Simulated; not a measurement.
InSb (zinc blende, space group No. 216) is relaxed with the unnamed program at the LDA level (PAW). What lattice parameters of the conventional cell result?

a = 6.450 Å.

Is it a metal or does it have a gap at this level?

No gap at this level.

Measured, for comparison: gap (eV) 0.26 [E0, Γ; static lattice; as given in arXiv:2302.06325] against 0.00 (no spin–orbit coupling); a (Å) 6.468 [static lattice; 0 K; as given in Daniel Mejia-Rodriguez, S. B. Trickey, Physical review. B. (2018), arXiv:1807.09216] against 6.450. The calculation is for a static lattice.

Space group F-43m (zinc blende). The LDA relaxation kept the symmetry of its start. Scalar-relativistic: spin–orbit coupling is off unless named, which matters more the heavier the elements.

Potentials: the earlier of the program's two PAW sets. The files were generated under PBE; for other functionals the program regenerates the frozen cores, and for LDA and PBEsol the local potential too.
